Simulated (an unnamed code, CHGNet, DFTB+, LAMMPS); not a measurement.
# How well does each level of theory give the lattice parameter c of rhombohedral A7 Bi?

Reference value: 11.796 Å (measured, low temperature, zero-point motion not removed, hexagonal setting; as tabulated in Arnaud et al. (2016), arXiv:1602.08959).

| level (code) | value (Å) |
|---|---|
| MEAM Bi.meam (LAMMPS) | 11.598 |
| GFN1-xTB as cut by DFTB+ | 11.973 |
| CHGNet-r²SCAN | 10.818 |
| LDA (unnamed code) | … |
| PBE (unnamed code) | 12.195 |
| PBE-D4 (unnamed code) | 11.646 |
| r²SCAN-D4 (unnamed code) | 12.187 |
| PBE0 (unnamed code) | … |
| Hartree–Fock (unnamed code) | … |

Problem. What belongs in the gaps?

Solution. 
- LDA (unnamed code), value (Å): 11.501
- PBE0 (unnamed code), value (Å): 12.442
- Hartree–Fock (unnamed code), value (Å): 22.722

Differences against the reference: MEAM Bi.meam -1.68 %, GFN1-xTB as cut by DFTB+ +1.50 %, CHGNet-r²SCAN -8.29 %, LDA -2.50 %, PBE +3.38 %, PBE-D4 -1.27 %, r²SCAN-D4 +3.31 %, PBE0 +5.48 %, Hartree–Fock +93 %.

Once the reference is moved by up to 0.50 % (a margin picked here for doubts on the reference and the settings, and for temperature and zero-point motion) and values within 0.17 % count as equal, the nearest can be PBE-D4 (-1.27 %) or GFN1-xTB as cut by DFTB+ (+1.50 %). Farthest off among them: Hartree–Fock (+93 %). Within 4 %: MEAM Bi.meam, GFN1-xTB as cut by DFTB+, LDA, PBE, PBE-D4, r²SCAN-D4.

The measured value isn't corrected to a static lattice, so vibrations enter the comparison.  Density-functional levels without +SOC have no spin–orbit coupling. GFN1-xTB as cut by DFTB+: the method was fitted mainly to molecules. GFN1-xTB as cut by DFTB+: codes differ in how they cut the long-range tail of xTB's charge interaction in a crystal, so the value belongs to this code. LDA: LDA has no dispersion term either, though it tends to give short spacings of layers, chains or molecules. PBE, PBE0, Hartree–Fock: the cell comes from a level without a dispersion term, which matters for the spacing of layers, chains or molecules. Hartree–Fock: the layers have moved far apart and hardly hold together (bulk modulus about 0.9 GPa), so the energy is nearly flat along c and the value is only rough. Cutoffs and k meshes differ between the levels. The unnamed code's density-functional and Hartree–Fock values are scalar-relativistic unless marked +SOC, with PAW data made under PBE.

Empirical potentials (MEAM Bi.meam) are fitted to chosen data: where that held the value shown, agreement is built in, and what lay outside the fit can be far off. Machine-learned potentials (CHGNet-r²SCAN) are trained on DFT data: a solid inside that data is no test of them.

Differences are worked out from the printed values.
